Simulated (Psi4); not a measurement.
# S2O (Disulfur monoxide): wB97M-V/def2-TZVP

Aim: the vertical ionisation energy of S2O (Disulfur monoxide) at wB97M-V/def2-TZVP, from 2 runs. 

The results are computed with Psi4 1.11.

2 further runs of the same task are left out: 2 set aside as unsound or not needed.

**What was measured.**

From NIST CCCBDB, for the gas: dipole moment 1.47 D.

The results are compared with them further down.

## Step 1: The structure to begin with

S2O has 3 atoms, charge 0, and is taken as a singlet. SMILES: `O=S=S`. The shape is that of a PBE0-D4/def2-TZVP optimisation.

Bond lengths: O1–S2 1.453 Å, S2–S3 1.880 Å. Angles: O1–S2–S3 117.8°.

## Step 2: A single-point energy at wB97M-V/def2-TZVP

os2_ase.py

```python
import numpy as np
from ase.calculators.psi4 import Psi4
from ase import Atoms

mol = Atoms(['O', 'S', 'S'], positions=[
    [0.451630, 1.204020, 0.493170],
    [0.529120, -0.205510, 0.148940],
    [-0.980740, -0.998510, -0.642110],
])
calc = Psi4(atoms=mol, method='wb97m-v', basis='def2-TZVP', memory='2200MB', num_threads=1, charge=0, multiplicity=1, label='os2')
calc.psi4.set_options({'puream': True, 'e_convergence': 1e-09, 'd_convergence': 1e-08, 'scf_type': 'pk', 'dft_radial_points': 99, 'dft_spherical_points': 590})
mol.calc = calc

print(f'energy: {mol.get_potential_energy():.6f} eV')
```

Run with:

```
$ python os2_ase.py
```

os2.dat:

```text
=> Loading Basis Set <=

    Name: DEF2-TZVP
    Role: ORBITAL
    Keyword: BASIS

         ---------------------------------------------------------
                                   SCF
                              RKS Reference
                        1 Threads,   2098 MiB Core
         ---------------------------------------------------------

  ==> Geometry <==

    Molecular point group: c1
    Full point group: C1

    Geometry (in Angstrom), charge = 0, multiplicity = 1:

       Center              X                  Y                   Z               Mass
    ------------   -----------------  -----------------  -----------------  -----------------
         O            0.541891804027     1.444663519760     0.591738266839    15.994914619570
         S            0.619381804027     0.035133519760     0.247508266839    31.972071174400
         S           -0.890478195973    -0.757866480240    -0.543541733161    31.972071174400

  Running in c1 symmetry.

  Rotational constants: A =      1.39751  B =      0.17021  C =      0.15173 [cm^-1]
  Rotational constants: A =  41896.19182  B =   5102.65532  C =   4548.66107 [MHz]
  Nuclear repulsion =  142.341724241183584

  Charge       = 0
  Multiplicity = 1
  Electrons    = 40
  Nalpha       = 20
  Nbeta        = 20

  ==> Algorithm <==

  SCF Algorithm Type is PK.
  DIIS enabled.
  MOM disabled.
  Fractional occupation disabled.
  Guess Type is SAD.
  Energy threshold   = 1.00e-09
  Density threshold  = 1.00e-08
  Integral threshold = 1.00e-12

  ==> Primary Basis <==

  Basis Set: DEF2-TZVP
    Blend: DEF2-TZVP
    Number of shells: 37
    Number of basis functions: 105
    Number of Cartesian functions: 120
    Spherical Harmonics?: true
    Max angular momentum: 3

  ==> DFT Potential <==

   => LibXC <=

    Version 7.1.2

   => Composite Functional: WB97M-V <=

    wB97M-V Hyb-GGA Exchange-Correlation Functional

    Deriv               =              1
    GGA                 =           TRUE
    Meta                =           TRUE

    Exchange Hybrid     =           TRUE
    MP2 Hybrid          =          FALSE

   => Exchange-Correlation Functionals <=

    1.0000   wB97M-V exchange-correlation functional

   => Exact (HF) Exchange <=

    0.8500            HF,LR [omega = 0.3000]
    0.1500               HF

   => LibXC Density Thresholds  <==

    XC_HYB_MGGA_XC_WB97M_V:  1.00E-13

   => VV10 Non-Local Parameters <=

    VV10 B              =     6.0000E+00
    VV10 C              =     1.0000E-02

   => Molecular Quadrature <=

    Radial Scheme          =       TREUTLER
    Pruning Scheme         =           NONE
    Nuclear Scheme         =       TREUTLER

    Blocking Scheme        =         OCTREE
    BS radius alpha        =              1
    Pruning alpha          =              1
    Radial Points          =             99
    Spherical Points       =            590
    Total Points           =         163234
    Total Blocks           =           1272
    Max Points             =            255
    Max Functions          =            102
    Weights Tolerance      =       1.00E-15

  ==> Integral Setup <==

  Using in-core PK algorithm.
   Calculation information:
      Number of atoms:                   3
      Number of AO shells:              37
      Number of primitives:             74
      Number of atomic orbitals:       120
      Number of basis functions:       105

      Integral cutoff                 1.00e-12
      Number of threads:                 1

  Performing in-core PK
  Using 46462185 doubles for integral storage.
  We computed 218587 shell quartets total.
  Whereas there are 247456 unique shell quartets.

  Computing range-separated integrals for PK
  We computed 218587 wK shell quartets total.
  Whereas there are 247456 wK unique shell quartets.

  ==> DiskJK: Disk-Based J/K Matrices <==

    J tasked:                  Yes
    K tasked:                  Yes
    wK tasked:                 Yes
    Omega:               3.000E-01
    Memory [MiB]:              927
    Schwarz Cutoff:          1E-12

  Cached 50.0% of DFT collocation blocks in 0.480 [GiB].

  Minimum eigenvalue in the overlap matrix is 1.9449774972E-03.
  Reciprocal condition number of the overlap matrix is 4.3286204143E-04.
    Using symmetric orthogonalization.

  ==> Pre-Iterations <==

  SCF Guess: Superposition of Atomic Densities via on-the-fly atomic UHF (no occupation information).

   -------------------------
    Irrep   Nso     Nmo
   -------------------------
     A        105     105
   -------------------------
    Total     105     105
   -------------------------

  ==> Iterations <==

                        Total Energy        Delta E     RMS |[F,P]|

   @RKS iter SAD:  -871.40669157947070   -8.71407e+02   0.00000e+00
   @RKS iter   1:  -871.44201092109881   -3.53193e-02   6.24578e-03 ADIIS/DIIS
   @RKS iter   2:  -871.27278038324357    1.69231e-01   8.80858e-03 ADIIS/DIIS
   @RKS iter   3:  -871.57692712226492   -3.04147e-01   1.36967e-03 ADIIS/DIIS
   @RKS iter   4:  -871.58379953334691   -6.87241e-03   5.02718e-04 ADIIS/DIIS
   @RKS iter   5:  -871.58510920595097   -1.30967e-03   9.05382e-05 DIIS
   @RKS iter   6:  -871.58517216394216   -6.29580e-05   1.90031e-05 DIIS
   @RKS iter   7:  -871.58517588220150   -3.71826e-06   4.94546e-06 DIIS
   @RKS iter   8:  -871.58517634733528   -4.65134e-07   1.99707e-06 DIIS
   @RKS iter   9:  -871.58517644726589   -9.99306e-08   1.02013e-06 DIIS
   @RKS iter  10:  -871.58517646655127   -1.92854e-08   3.17244e-07 DIIS
   @RKS iter  11:  -871.58517646873599   -2.18472e-09   7.80606e-08 DIIS
   @RKS iter  12:  -871.58517646890255   -1.66551e-10   2.38003e-08 DIIS
   @RKS iter  13:  -871.58517646891926   -1.67120e-11   1.05828e-08 DIIS
   @RKS iter  14:  -871.58517646891880    4.54747e-13   2.96034e-09 DIIS
  Energy and wave function converged.

  ==> Post-Iterations <==

   Electrons on quadrature grid:
      Ntotal   =   39.9999997901 ; deviation = -2.099e-07

    Orbital Energies [Eh]
    ---------------------

    Doubly Occupied:

       1A    -89.344929     2A    -89.216842     3A    -19.374729
       4A     -8.258057     5A     -8.146436     6A     -6.167674
       7A     -6.166004     8A     -6.161843     9A     -6.054958
      10A     -6.054174    11A     -6.048384    12A     -1.218965
      13A     -0.943185    14A     -0.720143    15A     -0.567383
      16A     -0.565091    17A     -0.563671    18A     -0.407290
      19A     -0.403412    20A     -0.377457

    Virtual:

      21A     -0.063717    22A      0.085199    23A      0.103858
      24A      0.252284    25A      0.276055    26A      0.276939
      27A      0.300580    28A      0.345085    29A      0.361047
      30A      0.368603    31A      0.379011    32A      0.393329
      33A      0.410440    34A      0.457412    35A      0.493410
      36A      0.528570    37A      0.559415    38A      0.575947
      39A      0.619434    40A      0.678563    41A      0.688043
      42A      0.730264    43A      0.816424    44A      0.929756
      45A      0.974135    46A      1.348889    47A      1.355086
      48A      1.421328    49A      1.464626    50A      1.489160
      51A      1.491732    52A      1.508237    53A      1.542861
      54A      1.546659    55A      1.568639    56A      1.590529
      57A      1.618608    58A      1.650027    59A      1.652999
      60A      1.691604    61A      1.717219    62A      1.735447
      63A      1.749504    64A      1.782274    65A      1.790491
      66A      1.797461    67A      1.859902    68A      1.864535
      69A      1.874797    70A      1.939983    71A      2.029885
      72A      2.052263    73A      2.224682    74A      2.309307
      75A      2.347551    76A      2.427753    77A      2.557555
      78A      2.595314    79A      2.642197    80A      2.842982
      81A      2.897904    82A      2.933130    83A      3.005991
      84A      3.735871    85A      5.213981    86A      5.214484
      87A      5.289498    88A      5.301069    89A      5.443175
      90A      5.506247    91A      5.656297    92A      6.353145
      93A      6.361321    94A      6.712044    95A      6.742212
      96A      6.952373    97A      8.876974    98A      8.981244
      99A      8.985893   100A      9.073811   101A      9.347558
     102A      9.533284   103A     18.458224   104A     20.133764
     105A     43.707354

    Final Occupation by Irrep:
              A
    DOCC [    20 ]
    NA   [    20 ]
    NB   [    20 ]

  @RKS Final Energy:  -871.58517646891880

   => Energetics <=

    Nuclear Repulsion Energy =            142.3417242411835844
    One-Electron Energy =               -1485.5880852198040429
    Two-Electron Energy =                 517.4099125537751434
    DFT Exchange-Correlation Energy =     -45.9140305429773932
    Empirical Dispersion Energy =           0.0000000000000000
    VV10 Nonlocal Energy =                  0.1653024989038803
    Total Energy =                       -871.5851764689188030

Computation Completed

Properties will be evaluated at   0.000000,   0.000000,   0.000000 [a0]

Properties computed using the SCF density matrix

 Multipole Moments:

 ------------------------------------------------------------------------------------
     Multipole            Electronic (a.u.)      Nuclear  (a.u.)        Total (a.u.)
 ------------------------------------------------------------------------------------

 L = 1.  Multiply by 2.5417464519 to convert [e a0] to [Debye]
 Dipole X            :          0.1856632           -0.0045502            0.1811131
 Dipole Y            :         -0.5815434           -0.0121305           -0.5936740
 Dipole Z            :         -0.0829194           -0.0049687           -0.0878881
 Magnitude           :                                                    0.6268772

 ------------------------------------------------------------------------------------

	total time  =         56 seconds =       0.93 minutes
```

The script printed:

```text
energy: -23717.040690 eV
```

Run time: 60 s. Hardware: 1 thread of AMD EPYC 7R43 (Zen 3), shared host; peak memory 1.1 GiB.

(Part 1 of 2 ends here.)
